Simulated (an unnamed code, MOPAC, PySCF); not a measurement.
System: C₃H₆O (charge 0, singlet). SMILES: CCC=O
Structure (B3LYP-D3(BJ)/def2-TZVP (unnamed code) minimum search):
```
C
H 1 1.0974
H 1 1.0974 2 104.64
C 1 1.5046 2 106.76 3 -112.95
O 4 1.2036 1 124.95 2 -124.25
H 4 1.1116 5 120.34 1 -180.00
C 1 1.5207 2 111.77 3 121.15
H 7 1.0900 1 110.90 2 -178.90
H 7 1.0900 8 107.31 1 121.26
H 7 1.0903 8 108.46 9 116.98
```

AM1 beside other levels, property by property. Conventions: valence correlation only; non-relativistic; six Cartesian d functions in 6-31G* and its kin unless marked 5d; dispersion terms only where a functional's name holds one; LANL2DZ all-electron up to Ne; no spin-orbit coupling; open shells spin-unrestricted. Basis-set limits of correlation are two-point, X^-3; Hartree-Fock from the larger set. [CCSD(T)-MP2]/basis is that difference in the basis named. First-principles rows: single points at B3LYP-D3(BJ) geometries (unnamed code), with unscaled harmonic terms from B3LYP/6-31G* (unnamed code) at its own minima, enthalpies of formation by atomisation with measured atoms. Semi-empirical rows: MOPAC heats of formation at their own minima for 298 K, the proton's as measured; dipoles at the shared geometry.

Measured values: CRC Handbook, as tabulated in the package chemicals; CRC Handbook, as tabulated in the package chemicals; G2/97 table in ASE (Curtiss et al.); NIST CCCBDB, as tabulated in the package chemicals; they hold spin-orbit and core effects, anharmonicity and other conformers. Coupled cluster (unnamed code) is a level with limits of its own, used here on species with T1 under 0.025 (0.045 for open shells) and stable references: RI-MP2/CBS(cc-pVTZ,cc-pVQZ)+[CCSD(T)-MP2]/cc-pVTZ.

```json
[
 {"property": "size of the dipole moment (D)", "AM1 (MOPAC)": "2.45", "PBE/6-31G* (unnamed code)": "2.41", "BP86/def2-SVP (PySCF)": "2.41", "B3LYP/LANL2DZ (unnamed code)": "3.03", "to compare with": "2.52 measured"},
 {"property": "C-C bond dissociation enthalpy at 298 K, to [CH2]C (C2H5) + [CH]=O (CHO) (kcal/mol)", "AM1 (MOPAC)": "61.1", "PBE/6-31G* (unnamed code)": "84.4", "BP86/def2-SVP (PySCF)": "81.2", "B3LYP/LANL2DZ (unnamed code)": "80.4", "to compare with": "83.3 measured"},
 {"property": "enthalpy of formation at 298 K (kcal/mol)", "AM1 (MOPAC)": "-47.7", "PBE/6-31G* (unnamed code)": "-69.5", "BP86/def2-SVP (PySCF)": "-80.1", "B3LYP/LANL2DZ (unnamed code)": "0.7", "to compare with": "-44.4 measured"},
 {"property": "proton affinity at O (heteroatom site), enthalpy at 298 K, to CCC=[OH+] (kcal/mol)", "AM1 (MOPAC)": "187.0", "PBE/6-31G* (unnamed code)": "189.4", "BP86/def2-SVP (PySCF)": "190.3", "B3LYP/LANL2DZ (unnamed code)": "187.4", "to compare with": "188.3 coupled cluster"}
]
```

As the rows show:
- size of the dipole moment: AM1 lies 0.07 D below the measured value.
- C-C bond dissociation enthalpy at 298 K, to [CH2]C (C2H5) + [CH]=O (CHO): AM1 lies 22.2 kcal/mol below the measured value.
- enthalpy of formation at 298 K: AM1 lies 3.3 kcal/mol below the measured value.
- proton affinity at O (heteroatom site), enthalpy at 298 K, to CCC=[OH+]: AM1 lies 1.3 kcal/mol below coupled cluster.

The properties are those with a value to compare with, at most eight drawn at random. No case is left out for the size of its miss. Left out are saddle points of the reference geometry, anions that the best level run finds unbound, excited spin states, species near biochemistry, 298 K rows of species without real B3LYP wavenumbers, cases with under five habitual levels, runs that failed or that the program found above a lower state of the same kind, table entries that another table contradicts, and a share of species set aside by lot.
